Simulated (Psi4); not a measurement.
**C4H8 (SMILES C/C=C\C): HF/6-31G(d) (spherical functions)**

What is the vertical ionisation energy of C4H8 at HF/6-31G* (spherical functions)? 

The results are computed with Psi4 1.11.

1 further run of the same task is left out (set aside as unsound or not needed). Runs told in other sessions of the task aren't counted.

**The experiment to reproduce.**

From NIST CCCBDB, for the gas: dipole moment 0.26 D.

The runs below are set against these values where they give the same quantity.

**1. Starting point**

C4H8 has 12 atoms, charge 0, and is taken as a singlet. As SMILES, `C/C=C\C`. The coordinates come from a PBE0-D4/def2-TZVP relaxation.

Bond lengths: C1–C2 1.491 Å, C2–C3 1.330 Å, C3–C4 1.491 Å, C1–H5 1.095 Å, C1–H6 1.095 Å, C1–H7 1.090 Å, C2–H8 1.088 Å, C3–H9 1.088 Å, C4–H10 1.095 Å, C4–H11 1.090 Å, C4–H12 1.095 Å. Some angles: C1–C2–C3 127.6°, C2–C3–C4 127.6°, C1–C2–H8 115.2°, C3–C2–H8 117.2°, C2–C1–H5 110.7°, C2–C1–H6 110.7°, C2–C1–H7 112.9°, C2–C3–H9 117.2°, C4–C3–H9 115.2°, C3–C4–H10 110.7°.

**2. A single-point energy at HF/6-31G(d) (spherical functions)**

Input file c4h8.py:

```python
import psi4

psi4.set_memory('2200 MB')
psi4.set_num_threads(1)
psi4.core.set_output_file('run.log', False)

geom = psi4.geometry("""
0 1
C     -1.93128120     2.38067697    -0.19290324
C     -1.27467696     0.18441837     1.44541372
C      0.52099749    -1.53241671     1.06212057
C      2.32050809    -1.68484202    -1.10057649
H     -3.90118841     2.26706664    -0.81490660
H     -1.74708960     4.15575341     0.85372157
H     -0.74562924     2.51203183    -1.87209498
H     -2.41361490    -0.01260447     3.14552472
H      0.72223443    -3.01135417     2.47586248
H      2.11620980    -3.48631793    -2.09733144
H      2.05670232    -0.17094463    -2.47229089
H      4.27684706    -1.60148620    -0.43255831
units bohr
symmetry c1
""")

psi4.set_options({
    'basis': '6-31G*',
    'puream': True,
    'e_convergence': 1e-09,
    'd_convergence': 1e-08,
    'scf_type': 'pk',
})

e, wfn = psi4.energy('hf', return_wfn=True)
psi4.oeprop(wfn, 'DIPOLE', 'MAYER_INDICES', 'QUADRUPOLE')
print(f'total energy {e:.8f} hartree = {e * 27.211386:.5f} eV')
```

The run is started by

```
$ python c4h8.py
```

run.log:

```text
[...]
  Running in c1 symmetry.
[...]
  Nuclear repulsion =  117.996749242944048
[...]
  Multiplicity = 1
[...]
  Nalpha       = 16
  Nbeta        = 16
[...]
    Number of basis functions: 72
[...]
   @RHF iter   1:  -156.00178805839687   -7.48010e-01   5.30404e-03 ADIIS/DIIS
[...]
   @RHF iter  10:  -156.10638648683766   -3.92220e-12   4.02856e-09 DIIS
[...]
    Orbital Energies [Eh]
    ---------------------
    Doubly Occupied:
       1A    -11.219561     2A    -11.217903     3A    -11.212927
       4A    -11.212913     5A     -1.076183     6A     -0.977642
       7A     -0.891220     8A     -0.717367     9A     -0.650723
      10A     -0.570659    11A     -0.569711    12A     -0.550748
      13A     -0.533288    14A     -0.509608    15A     -0.469828
      16A     -0.338240
[...]
  @RHF Final Energy:  -156.10638648683766
   => Energetics <=
    Nuclear Repulsion Energy =            117.9967492429440483
    One-Electron Energy =                -442.7692330975218056
    Two-Electron Energy =                 168.6660973677401216
    Total Energy =                       -156.1063864868376641
[...]
 Multipole Moments:
 ------------------------------------------------------------------------------------
     Multipole            Electronic (a.u.)      Nuclear  (a.u.)        Total (a.u.)
 ------------------------------------------------------------------------------------
 L = 1.  Multiply by 2.5417464519 to convert [e a0] to [Debye]
 Dipole X            :         -0.4508274            0.4644041            0.0135767
 Dipole Y            :         -0.8065301            0.8309975            0.0244674
 Dipole Z            :          1.5010089           -1.5469917           -0.0459828
 Magnitude           :                                                    0.0538275
 L = 2.  Multiply by 1.3450342976 to convert [e a0^2] to [Debye ang]
 Quadrupole XX       :       -137.9330678          118.1425441          -19.7905237
 Quadrupole XY       :         91.2815246          -92.1199880           -0.8384634
[...]
```

The script printed:

```text
total energy -156.10638649 hartree = -4247.87114 eV
```

It took 2.1 s on 1 thread of Intel Xeon 6975P-C (Granite Rapids), shared host; peak memory 0.24 GiB.

**3. The doublet cation at the same level**

Input file input.json:

```json
{
 "schema_name": "qcschema_input",
 "schema_version": 1,
 "molecule": {
  "schema_name": "qcschema_molecule",
  "schema_version": 2,
  "symbols": ["C", "C", "C", "C", "H", "H", "H", "H", "H", "H", "H", "H"],
  "geometry": [-1.9312812, 2.38067697, -0.19290324, -1.27467696, 0.18441837, 1.44541372, 0.52099749, -1.53241671, 1.06212057, 2.32050809, -1.68484202, -1.10057649, -3.90118841, 2.26706664, -0.8149066, -1.7470896, 4.15575341, 0.85372157, -0.74562924, 2.51203183, -1.87209498, -2.4136149, -0.01260447, 3.14552472, 0.72223443, -3.01135417, 2.47586248, 2.1162098, -3.48631793, -2.09733144, 2.05670232, -0.17094463, -2.47229089, 4.27684706, -1.6014862, -0.43255831],
  "molecular_charge": 1,
  "molecular_multiplicity": 2,
  "fix_symmetry": "c1",
  "fix_com": true,
  "fix_orientation": true
 },
 "driver": "energy",
 "model": {
  "method": "hf",
  "basis": "6-31G*"
 },
 "keywords": {
  "reference": "uhf",
  "puream": true,
  "e_convergence": 1e-09,
  "d_convergence": 1e-08,
  "scf_type": "pk",
  "maxiter": 100,
  "scf_properties": ["QUADRUPOLE", "DIPOLE", "MULLIKEN_CHARGES"]
 }
}
```

The run is started by

```
$ psi4 --qcschema input.json -n 1 --memory 2200MB
```

stdout (excerpt; [...] marks lines left out):

```text
[...]
  Running in c1 symmetry.
[...]
  Nuclear repulsion =  117.996749242944063
[...]
  Multiplicity = 2
[...]
  Nalpha       = 16
  Nbeta        = 15
[...]
    Number of basis functions: 72
[...]
   @UHF iter   1:  -155.73151589657803   -4.77738e-01   4.20423e-03 DIIS/ADIIS
[...]
   @UHF iter  13:  -155.81877237354118   -1.27898e-11   8.88338e-09 DIIS
[...]
   @S^2 Observed:                7.551286268E-01
[...]
  @UHF Final Energy:  -155.81877237354118
   => Energetics <=
    Nuclear Repulsion Energy =            117.9967492429440625
    One-Electron Energy =                -434.7322995506017378
    Two-Electron Energy =                 160.9167779341164817
    Total Energy =                       -155.8187723735411794
  UHF NO Occupations:
  HONO-2 :   14  A 1.9993959
  HONO-1 :   15  A 1.9991541
  HONO-0 :   16  A 1.0000000
  LUNO+0 :   17  A 0.0008459
  LUNO+1 :   18  A 0.0006041
[...]
 Multipole Moments:
 ------------------------------------------------------------------------------------
     Multipole            Electronic (a.u.)      Nuclear  (a.u.)        Total (a.u.)
 ------------------------------------------------------------------------------------
 L = 1.  Multiply by 2.5417464519 to convert [e a0] to [Debye]
 Dipole X            :          1.6039150           -1.8222440           -0.2183290
 Dipole Y            :          2.8705719           -3.2608359           -0.3902639
 Dipole Z            :         -5.3450210            6.0702539            0.7252329
 Magnitude           :                                                    0.8520189
 L = 2.  Multiply by 1.3450342976 to convert [e a0^2] to [Debye ang]
 Quadrupole XX       :       -131.7309982          118.2395723          -13.4914259
 Quadrupole XY       :         88.8867913          -91.9463592           -3.0595679
[...]
  Mulliken Charges: (a.u.)
   Center  Symbol    Alpha    Beta     Spin     Total
[...]
```

The result, in JSON:

```text
{
 "driver": "energy",
 "model": {
  "method": "hf",
  "basis": "6-31G*"
 },
 "success": true,
 "return_result": -155.81877237354118,
 "properties": {
  "calcinfo_nbasis": 72,
  "calcinfo_nmo": 72,
  "calcinfo_nalpha": 16,
  "calcinfo_nbeta": 15,
  "calcinfo_natom": 12,
  "nuclear_repulsion_energy": 117.99674924294406,
  "return_energy": -155.81877237354118,
  "scf_one_electron_energy": -434.73229955060174,
  "scf_two_electron_energy": 160.91677793411648,
  "scf_dipole_moment": [-0.21832897145558583, -0.3902639308016802, 0.7252329341925652],
  "scf_total_energy": -155.81877237354118,
  "scf_iterations": 13
 }
}
```

Run time: 2.3 s. Hardware: 1 thread of Intel Xeon 6975P-C (Granite Rapids), shared host; peak memory 0.24 GiB.

**4. Results**

Level: HF/6-31G* (spherical functions).

| quantity | value |
| --- | --- |
| singlet C4H8: total energy | -156.10639 Eh |
| singlet C4H8: dipole moment | 0.14 D |
| singlet C4H8: HOMO energy | -9.20 eV |
| singlet C4H8: LUMO energy | 5.38 eV |
| singlet C4H8: HOMO–LUMO gap | 14.59 eV |
| doublet cation: total energy | -155.81877 Eh |
| doublet cation: HOMO energy (highest over α and β) | -17.78 eV |
| doublet cation: LUMO energy (lowest over α and β) | -6.48 eV |
| doublet cation: ⟨S²⟩ | 0.755 |
| vertical ionisation energy (to the doublet cation) | 7.826 eV |

In words: The vertical ionisation energy comes to 7.83 eV (755 kJ/mol). The negative HOMO energy of the first species, 9.20 eV, lies 1.38 eV above that difference. At HF/6-31G*: Experiment gives 0.26 D for the dipole moment (NIST CCCBDB), so the computed value is 0.12 D (47 %) too low.
